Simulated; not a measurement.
# BNH3 (doublet): one geometry, many settings at a displaced geometry (v1)

What do other methods and options give for BNH3 (doublet) at this geometry, and how long do they take?

The runs use an electronic-structure code, Gaussian basis; the settings change from run to run.

22 further runs of the same task are left out: 1 for a known fault of the program, 8 that didn't finish, 13 set aside as unsound or not needed.

**1. What is computed**

The geometry is a PBE0/def2-TZVP stationary point (not a proven minimum) with its atoms shifted at random (size 0.040 Å).

5 atoms, charge 0, spin multiplicity 2.

Atoms are counted from 1 here; the program's logs count them from 0.

Bond lengths: B1–N2 1.382 Å, B1–H3 1.190 Å, N2–H4 1.014 Å, N2–H5 1.048 Å. Angles: N2–B1–H3 122.6°, B1–N2–H4 123.6°, B1–N2–H5 126.8°, H4–N2–H5 108.9°.

**2. CASSCF(3,2)/def2-SVP**

Contents of in.yaml:

```yaml
crystal:
  periodic: [false, false, false]
  atoms:
    - {symbol: B, position_ang: [0.004276, -0.172380, 0.797684]}
    - {symbol: N, position_ang: [0.003443, 0.058656, -0.564983]}
    - {symbol: H, position_ang: [0.051407, 0.708410, 1.596636]}
    - {symbol: H, position_ang: [-0.051370, 0.983470, -0.978006]}
    - {symbol: H, position_ang: [-0.093754, -0.658059, -1.323242]}
basis:
  gaussian: {orbitals: def2-SVP}
magnetization: {spin_polarized: false, initial_magnetization: 1}
correlation: {active_space: {window: {electrons: 3, orbitals: 2}}}
scf: {lower_state_search: full}
output: {forces: true}
```

Run with:

```console
$ dft run in.yaml --threads 1 --pin off --events-out ev --progress --plain --max-ram 2393MiB
```

Output:

```text
Functional definition: HF
  name "HF"
  cite "Fock, Z. Phys. 61, 126 (1930) doi:10.1007/BF01340294"
  parent pbe
  exchange = exact_x
  correlation = 0
444 factors; integrals over basis functions are off by at most 1.0e-3 eV
mean field evaluation 1: about -2196.4041 eV, gradient 2.6e1 eV
mean field evaluation 2: about -2196.4045 eV, gradient 2.6e1 eV
mean field evaluation 4: about -2198.3696 eV, gradient 2.5e0 eV
mean field evaluation 8: about -2198.4019 eV, gradient 9.6e-5 eV
mean field evaluation 16: about -2067.2157 eV, gradient 1.8e2 eV
mean field evaluation 32: about -2089.8406 eV, gradient 1.1e2 eV
mean field evaluation 64: about -2198.4019 eV, gradient 2.1e-4 eV
mean field -2198.40189441 eV, -80.7897794891 hartree, gradient 3.0e-6 eV, S^2 0.750000; 6 other end points of the search recorded, 0 dependent functions left out
reference -2198.40189441 eV, -80.7897794891 hartree; 8, 7 occupied and 35, 36 virtual orbitals, 444 factors
state -2198.40189441 eV, -80.7897794891 hartree
the calculation of the forces begins
Total energy: -2198.40189441 eV, -80.7897794891 hartree
Atom 0 at     0.004276    -0.172380     0.797684 Å, force     0.072575    -0.160385    -0.347828 eV/Å
Atom 1 at     0.003443     0.058656    -0.564983 Å, force    -0.475763    -0.720592    -2.180232 eV/Å
Atom 2 at     0.051407     0.708410     1.596636 Å, force    -0.012416     0.136078     0.226070 eV/Å
Atom 3 at    -0.051370     0.983470    -0.978006 Å, force     0.146029    -0.400752     0.484328 eV/Å
Atom 4 at    -0.093754    -0.658059    -1.323242 Å, force     0.269576     1.145650     1.817662 eV/Å
Dipole moment:    -0.049357     0.137307    -0.434944 e Å
```

Wall time 0.96 s (1 thread of Arm Neoverse V1, shared host).

From the report: 2 determinants; active occupations 2.00, 1.00. With so small a space the active step adds no correlation: the energy is the mean field's.

**3. BCCD/cc-pVDZ**

Edit in.yaml of step 2 so:

```diff
@@ -9,6 +9,7 @@
 basis:
-  gaussian: {orbitals: def2-SVP}
-magnetization: {spin_polarized: false, initial_magnetization: 1}
-correlation: {active_space: {window: {electrons: 3, orbitals: 2}}}
-scf: {lower_state_search: full}
+  gaussian: {orbitals: cc-pVDZ}
+magnetization: {spin_polarized: true, initial_magnetization: 1}
+hamiltonian: {xc: {name: B3LYP}}
+correlation: {method: bccd, electrons: valence}
+scf: {lower_state_search: off}
 output: {forces: true}
```

Launched as before.

Output:

```text
Functional definition: B3LYP
  name "B3LYP"
  cite "Stephens, Devlin, Chabalowski & Frisch, J. Phys. Chem. 98, 11623 (1994) doi:10.1021/j100096a001"
  cite "Becke, Phys. Rev. A 38, 3098 (1988) doi:10.1103/PhysRevA.38.3098"
  cite "Lee, Yang & Parr, Phys. Rev. B 37, 785 (1988) doi:10.1103/PhysRevB.37.785"
  cite "Vosko, Wilk & Nusair, Can. J. Phys. 58, 1200 (1980) doi:10.1139/p80-159"
  parameter a0 = 0.2
  parameter ax = 0.72
  parameter ac = 0.81
  exchange = (1 - a0 - ax)*slater_x + ax*b88_x + a0*exact_x
  correlation = (1 - ac)*vwn_rpa_c + ac*lyp_c
these checks for a lower state are left out or cut short: starts, cluster_reference, orbital_swaps, neighbouring_geometries, increment
396 factors; integrals over basis functions are off by at most 1.3e-3 eV
mean field evaluation 1: about -2209.4169 eV, gradient 3.4e1 eV
mean field evaluation 2: about -2209.4149 eV, gradient 3.4e1 eV
mean field evaluation 4: about -2213.9661 eV, gradient 5.7e0 eV
mean field evaluation 8: about -2214.1576 eV, gradient 4.3e-2 eV
mean field evaluation 16: about -2214.1577 eV, gradient 8.2e-6 eV
mean field -2214.15765452 eV, -81.3687929937 hartree, gradient 8.2e-6 eV, S^2 0.752396; 0 other end points of the search recorded, 0 dependent functions left out
2 core orbitals not correlated: weight in the atoms' cores, before any rotation towards them, 1.000 or more for the frozen orbitals, at most 0.000 for the correlated occupied ones
reference -2199.95274715 eV, -80.8467722762 hartree; 6, 5 occupied and 35, 36 virtual orbitals, 396 factors
second order -6.78967951 eV of doubles, -0.18898821 eV of singles
cycle   1  -7.19075564 eV  change   -2.2e-1 eV  update   6.0e-2
cycle   2  -7.36004810 eV  change   -1.7e-1 eV  update   1.9e-2
cycle   3  -7.41479886 eV  change   -5.5e-2 eV  update   8.9e-3
cycle   4  -7.41823987 eV  change   -3.4e-3 eV  update   3.1e-3
cycle   5  -7.41782967 eV  change    4.1e-4 eV  update   1.7e-3
cycle   6  -7.41767485 eV  change    1.5e-4 eV  update   6.5e-4
cycle   7  -7.41763237 eV  change    4.2e-5 eV  update   2.3e-4
cycle   8  -7.41768046 eV  change   -4.8e-5 eV  update   9.2e-5
cycle   9  -7.41768992 eV  change   -9.5e-6 eV  update   3.6e-5
cycle  10  -7.41769584 eV  change   -5.9e-6 eV  update   1.5e-5
cycle  11  -7.41770240 eV  change   -6.6e-6 eV  update   6.2e-6
cycle  12  -7.41770037 eV  change    2.0e-6 eV  update   2.9e-6
the calculation of the forces begins
Total energy: -2207.37044752 eV, -81.1193677370 hartree
Atom 0 at     0.004276    -0.172380     0.797684 Å, force     0.049808    -0.398410    -0.160568 eV/Å
Atom 1 at     0.003443     0.058656    -0.564983 Å, force    -0.333873    -0.901705    -1.554481 eV/Å
Atom 2 at     0.051407     0.708410     1.596636 Å, force     0.003732     0.311706     0.386189 eV/Å
Atom 3 at    -0.051370     0.983470    -0.978006 Å, force     0.087149     0.342265     0.099889 eV/Å
Atom 4 at    -0.093754    -0.658059    -1.323242 Å, force     0.193184     0.646144     1.228971 eV/Å
Dipole moment:    -0.043988     0.151859    -0.489722 e Å
Checks for a lower state left out: starts, cluster_reference, orbital_swaps, neighbouring_geometries, increment
```

It took 4.4 s on 1 thread of Arm Neoverse V1, shared host.

From the report: ⟨S²⟩ of the determinant 0.752 (pure doublet: 0.75); correlation -7.4177 eV; largest double amplitude 0.06.

**4. MRCISD+Q(1,3)/STO-3G**

Contents of in.yaml:

```yaml
crystal:
  periodic: [false, false, false]
  atoms:
    - {symbol: B, position_ang: [0.004276, -0.172380, 0.797684]}
    - {symbol: N, position_ang: [0.003443, 0.058656, -0.564983]}
    - {symbol: H, position_ang: [0.051407, 0.708410, 1.596636]}
    - {symbol: H, position_ang: [-0.051370, 0.983470, -0.978006]}
    - {symbol: H, position_ang: [-0.093754, -0.658059, -1.323242]}
basis:
  gaussian: {orbitals: STO-3G, point_charges: [{charge: -0.50, position_ang: [4.165, 0.360, 0.713]}]}
magnetization: {spin_polarized: false, initial_magnetization: 1}
correlation: {method: fic_mrcisd_q, electrons: outside_noble_gas, active_space: {window: {electrons: 1, orbitals: 3}}}
accuracy: high
```

Same command.

Output:

```text
Functional definition: HF
  name "HF"
  cite "Fock, Z. Phys. 61, 126 (1930) doi:10.1007/BF01340294"
  parent pbe
  exchange = exact_x
  correlation = 0
209 factors; integrals over basis functions are off by at most 6.0e-9 eV
mean field evaluation 1: about -2170.3700 eV, gradient 1.2e1 eV
mean field evaluation 2: about -2170.4154 eV, gradient 1.1e1 eV
mean field evaluation 4: about -2171.4295 eV, gradient 9.8e-1 eV
mean field evaluation 8: about -2171.4329 eV, gradient 8.8e-6 eV
mean field -2171.43289083 eV, -79.7986868881 hartree, gradient 1.2e-8 eV, S^2 0.750000; 0 other end points of the search recorded, 0 dependent functions left out
reference -2171.43289083 eV, -79.7986868881 hartree; 8, 7 occupied and 5, 6 virtual orbitals, 209 factors
state -2171.43289083 eV, -79.7986868881 hartree
contracted CI cycle   1: correlation 0.00000000 eV, 0.0000000000 hartree, residual 1.21e1 eV
contracted CI cycle   2: correlation -2.52971190 eV, -0.0929651976 hartree, residual 2.67e0 eV
contracted CI cycle   3: correlation -2.71361995 eV, -0.0997236936 hartree, residual 8.53e-1 eV
contracted CI cycle   4: correlation -2.73168398 eV, -0.1003875345 hartree, residual 2.48e-1 eV
contracted CI cycle   5: correlation -2.73337802 eV, -0.1004497895 hartree, residual 6.42e-2 eV
contracted CI cycle   6: correlation -2.73346499 eV, -0.1004529856 hartree, residual 1.74e-2 eV
contracted CI cycle   7: correlation -2.73347066 eV, -0.1004531941 hartree, residual 4.23e-3 eV
contracted CI cycle   8: correlation -2.73347101 eV, -0.1004532068 hartree, residual 1.11e-3 eV
contracted CI cycle   9: correlation -2.73347104 eV, -0.1004532077 hartree, residual 3.18e-4 eV
contracted CI cycle  10: correlation -2.73347104 eV, -0.1004532078 hartree, residual 8.12e-5 eV
contracted CI cycle  11: correlation -2.73347104 eV, -0.1004532078 hartree, residual 2.15e-5 eV
contracted CI cycle  12: correlation -2.73347104 eV, -0.1004532078 hartree, residual 5.15e-6 eV
state -2171.43289083 eV, -79.7986868881 hartree; corrected -2174.34397010 eV, -79.9056670779 hartree
WARN: 2 active orbitals are nearly empty or full. The corrections depend on them more than the energy does, and are more stable in an active space without them
Total energy: -2174.34397010 eV, -79.9056670779 hartree
```

It took 0.24 s on 1 thread of Arm Neoverse V1, shared host.

From the report: 3 determinants; active occupations 1.00, 0.00, 0.00. The report marks this result as in doubt.

**5. CCSD(T) on ROHF/STO-3G**

Edit in.yaml of step 4 so:

```diff
@@ -9,5 +9,5 @@
 basis:
-  gaussian: {orbitals: STO-3G, point_charges: [{charge: -0.50, position_ang: [4.165, 0.360, 0.713]}]}
+  gaussian: {orbitals: STO-3G}
 magnetization: {spin_polarized: false, initial_magnetization: 1}
-correlation: {method: fic_mrcisd_q, electrons: outside_noble_gas, active_space: {window: {electrons: 1, orbitals: 3}}}
-accuracy: high
+correlation: {method: ccsd_t, electrons: outside_noble_gas}
+output: {forces: true}
```

Launched as before.

Output:

```text
Functional definition: HF
  name "HF"
  cite "Fock, Z. Phys. 61, 126 (1930) doi:10.1007/BF01340294"
  parent pbe
  exchange = exact_x
  correlation = 0
171 factors; integrals over basis functions are off by at most 6.2e-5 eV
mean field evaluation 1: about -2170.4052 eV, gradient 1.1e1 eV
mean field evaluation 2: about -2170.4503 eV, gradient 1.1e1 eV
mean field evaluation 4: about -2171.4625 eV, gradient 9.7e-1 eV
mean field evaluation 8: about -2171.4659 eV, gradient 1.0e-5 eV
mean field evaluation 16: about -2171.4248 eV, gradient 3.4e-2 eV
mean field -2171.46594017 eV, -79.7999014289 hartree, gradient 7.5e-7 eV, S^2 0.750000; 0 other end points of the search recorded, 0 dependent functions left out
2 core orbitals not correlated: weight in the atoms' cores, before any rotation towards them, 1.000 or more for the frozen orbitals, at most 0.000 for the correlated occupied ones
reference -2171.46594017 eV, -79.7999014289 hartree; 6, 5 occupied and 5, 6 virtual orbitals, 171 factors
second order -2.14999982 eV of doubles, -0.00973020 eV of singles
cycle   1  -2.55007394 eV  change   -3.9e-1 eV  update   7.2e-2
cycle   2  -2.80586793 eV  change   -2.6e-1 eV  update   3.0e-2
cycle   3  -2.86889463 eV  change   -6.3e-2 eV  update   1.3e-2
cycle   4  -2.86610191 eV  change    2.8e-3 eV  update   5.0e-3
cycle   5  -2.86711526 eV  change   -1.0e-3 eV  update   1.7e-3
cycle   6  -2.86755660 eV  change   -4.4e-4 eV  update   7.5e-4
cycle   7  -2.86799448 eV  change   -4.4e-4 eV  update   2.8e-4
cycle   8  -2.86815458 eV  change   -1.6e-4 eV  update   1.1e-4
cycle   9  -2.86806913 eV  change    8.5e-5 eV  update   3.1e-5
cycle  10  -2.86807830 eV  change   -9.2e-6 eV  update   9.0e-6
cycle  11  -2.86807752 eV  change    7.8e-7 eV  update   2.7e-6
cycle  12  -2.86807787 eV  change   -3.4e-7 eV  update   7.5e-7
perturbative correction -0.06300365 eV, -0.0023153415 hartree
the calculation of the forces begins
Total energy: -2174.39702169 eV, -79.9076166880 hartree
Atom 0 at     0.004276    -0.172380     0.797684 Å, force     0.108103    -0.256683     0.007077 eV/Å
Atom 1 at     0.003443     0.058656    -0.564983 Å, force    -0.197456    -1.313327     0.825477 eV/Å
Atom 2 at     0.051407     0.708410     1.596636 Å, force    -0.027437    -0.053382    -0.268483 eV/Å
Atom 3 at    -0.051370     0.983470    -0.978006 Å, force     0.027511     1.869017    -0.779185 eV/Å
Atom 4 at    -0.093754    -0.658059    -1.323242 Å, force     0.089279    -0.245625     0.215114 eV/Å
Dipole moment:    -0.046258     0.022751    -0.440069 e Å
```

It took 0.3 s on 1 thread of Arm Neoverse V1, shared host.

From the report: correlation -2.9311 eV; T1 0.025; largest double amplitude 0.09.

**6. BCCD(T) on UHF/cc-pVDZ**

Edit in.yaml of step 5 so:

```diff
@@ -9,5 +9,6 @@
 basis:
-  gaussian: {orbitals: STO-3G}
-magnetization: {spin_polarized: false, initial_magnetization: 1}
-correlation: {method: ccsd_t, electrons: outside_noble_gas}
+  gaussian: {orbitals: cc-pVDZ}
+magnetization: {spin_polarized: true, initial_magnetization: 1}
+correlation: {method: bccd_t, electrons: outside_noble_gas}
+scf: {lower_state_search: off}
 output: {forces: true}
```

Launched as before.

Output:

```text
Functional definition: HF
  name "HF"
  cite "Fock, Z. Phys. 61, 126 (1930) doi:10.1007/BF01340294"
  parent pbe
  exchange = exact_x
  correlation = 0
these checks for a lower state are left out or cut short: starts, cluster_reference, orbital_swaps, neighbouring_geometries, increment
396 factors; integrals over basis functions are off by at most 1.3e-3 eV
mean field evaluation 1: about -2198.1620 eV, gradient 1.9e1 eV
mean field evaluation 2: about -2198.1623 eV, gradient 1.9e1 eV
mean field evaluation 4: about -2200.1436 eV, gradient 2.4e0 eV
mean field evaluation 8: about -2200.2273 eV, gradient 7.9e-2 eV
mean field -2200.22739601 eV, -80.8568654356 hartree, gradient 5.1e-6 eV, S^2 0.756781; 0 other end points of the search recorded, 0 dependent functions left out
2 core orbitals not correlated: weight in the atoms' cores, before any rotation towards them, 1.000 or more for the frozen orbitals, at most 0.000 for the correlated occupied ones
reference -2200.22739601 eV, -80.8568654356 hartree; 6, 5 occupied and 35, 36 virtual orbitals, 396 factors
second order -6.52928650 eV of doubles, -0.00000000 eV of singles
cycle   1  -6.94032518 eV  change   -4.1e-1 eV  update   6.2e-2
cycle   2  -7.13566720 eV  change   -2.0e-1 eV  update   2.1e-2
cycle   3  -7.17926018 eV  change   -4.4e-2 eV  update   1.2e-2
cycle   4  -7.17399912 eV  change    5.3e-3 eV  update   4.5e-3
cycle   5  -7.17247583 eV  change    1.5e-3 eV  update   2.1e-3
cycle   6  -7.17231976 eV  change    1.6e-4 eV  update   8.6e-4
cycle   7  -7.17238270 eV  change   -6.3e-5 eV  update   3.4e-4
cycle   8  -7.17248338 eV  change   -1.0e-4 eV  update   1.4e-4
cycle   9  -7.17253091 eV  change   -4.8e-5 eV  update   4.9e-5
cycle  10  -7.17253669 eV  change   -5.8e-6 eV  update   1.9e-5
cycle  11  -7.17254079 eV  change   -4.1e-6 eV  update   8.2e-6
cycle  12  -7.17253600 eV  change    4.8e-6 eV  update   3.9e-6
cycle  13  -7.17253438 eV  change    1.6e-6 eV  update   1.8e-6
cycle  14  -7.17253302 eV  change    1.4e-6 eV  update   8.8e-7
perturbative correction -0.20161678 eV, -0.0074092801 hartree
the calculation of the forces begins
Total energy: -2207.60154581 eV, -81.1278604424 hartree
Atom 0 at     0.004276    -0.172380     0.797684 Å, force     0.046475    -0.449476    -0.054055 eV/Å
Atom 1 at     0.003443     0.058656    -0.564983 Å, force    -0.317824    -0.903511    -1.571123 eV/Å
Atom 2 at     0.051407     0.708410     1.596636 Å, force     0.005971     0.337021     0.401894 eV/Å
Atom 3 at    -0.051370     0.983470    -0.978006 Å, force     0.080348     0.419819     0.057096 eV/Å
Atom 4 at    -0.093754    -0.658059    -1.323242 Å, force     0.185030     0.596146     1.166188 eV/Å
Dipole moment:    -0.043470     0.155045    -0.501332 e Å
Checks for a lower state left out: starts, cluster_reference, orbital_swaps, neighbouring_geometries, increment
```

Wall time 3.9 s (1 thread of Arm Neoverse V1, shared host).

From the report: ⟨S²⟩ of the determinant 0.757 (pure doublet: 0.75); correlation -7.3741 eV; largest double amplitude 0.06.

**7. CASSCF(3,2)/cc-pVDZ**

Edit in.yaml of step 6 so:

```diff
@@ -9,6 +9,6 @@
 basis:
-  gaussian: {orbitals: cc-pVDZ}
-magnetization: {spin_polarized: true, initial_magnetization: 1}
-correlation: {method: bccd_t, electrons: outside_noble_gas}
-scf: {lower_state_search: off}
+  gaussian: {orbitals: cc-pVDZ, point_charges: [{charge: 1.00, position_ang: [3.039, -0.655, -0.940]}]}
+magnetization: {spin_polarized: false, initial_magnetization: 1}
+correlation: {active_space: {window: {electrons: 3, orbitals: 2}}}
+accuracy: high
 output: {forces: true}
```

The command is unchanged.

Output:

```text
Functional definition: HF
  name "HF"
  cite "Fock, Z. Phys. 61, 126 (1930) doi:10.1007/BF01340294"
  parent pbe
  exchange = exact_x
  correlation = 0
954 factors; integrals over basis functions are off by at most 3.5e-9 eV
mean field evaluation 1: about -2198.3258 eV, gradient 2.7e1 eV
mean field evaluation 2: about -2198.3261 eV, gradient 2.7e1 eV
mean field evaluation 4: about -2200.3958 eV, gradient 2.5e0 eV
mean field evaluation 8: about -2200.4320 eV, gradient 2.8e-4 eV
mean field -2200.43201426 eV, -80.8643850175 hartree, gradient 3.0e-8 eV, S^2 0.750000; 0 other end points of the search recorded, 0 dependent functions left out
reference -2200.43201426 eV, -80.8643850175 hartree; 8, 7 occupied and 35, 36 virtual orbitals, 954 factors
state -2200.43201426 eV, -80.8643850175 hartree
the calculation of the forces begins
Total energy: -2200.43201426 eV, -80.8643850175 hartree
Atom 0 at     0.004276    -0.172380     0.797684 Å, force     0.066446    -0.176001     0.145968 eV/Å
Atom 1 at     0.003443     0.058656    -0.564983 Å, force     0.607183    -0.736913    -2.651324 eV/Å
Atom 2 at     0.051407     0.708410     1.596636 Å, force    -0.032762     0.033031     0.136466 eV/Å
Atom 3 at    -0.051370     0.983470    -0.978006 Å, force    -0.223526    -0.262605     0.447421 eV/Å
Atom 4 at    -0.093754    -0.658059    -1.323242 Å, force    -0.164581     1.094543     1.750295 eV/Å
Dipole moment:    -0.212626     0.182698    -0.345811 e Å
```

It took 1.6 s on 1 thread of Arm Neoverse V1, shared host.

From the report: 2 determinants; active occupations 2.00, 1.00. With so small a space the active step adds no correlation: the energy is the mean field's.

**8. The runs in one table**

Where basis and cores are those of an earlier UCCSDT(Q)/cc-pVDZ run (-2207.6342 eV), and the state is the same kind, the miss against it is given. † marks a result that the program doubts.

```tsv
level	correlated	functions	energy (eV)	from UCCSDT(Q) (meV)	time
CASSCF(3,2)/def2-SVP		43	-2198.4019		0.96 s
BCCD/cc-pVDZ (on B3LYP orbitals)	valence	43	-2207.3704	263.8	4.4 s
MRCISD+Q(1,3)/STO-3G (beside a point charge) †	outside noble gas	13	-2174.3440		0.24 s
CCSD(T) on ROHF/STO-3G	outside noble gas	13	-2174.3970		0.3 s
BCCD(T) on UHF/cc-pVDZ	outside noble gas	43	-2207.6015	32.7	3.9 s
CASSCF(3,2)/cc-pVDZ (beside a point charge)		43	-2200.4320		1.6 s
```

**9. Results**

```
quantity                                                   value
    runs                                                       6
quickest  MRCISD+Q(1,3)/STO-3G (beside a point charge) †, 0.24 s
 slowest                 BCCD/cc-pVDZ (on B3LYP orbitals), 4.4 s
```

Total energies in different bases, with other cores or another treatment of relativity can't be set against each other. BCCD/cc-pVDZ (on B3LYP orbitals) took 18 times as long as MRCISD+Q(1,3)/STO-3G (beside a point charge) †; the jobs differ in more than the method. Among the correlated runs with a miss given, it spans +33 to +264 meV. Cores frozen from Kohn-Sham orbitals shift the total energy.
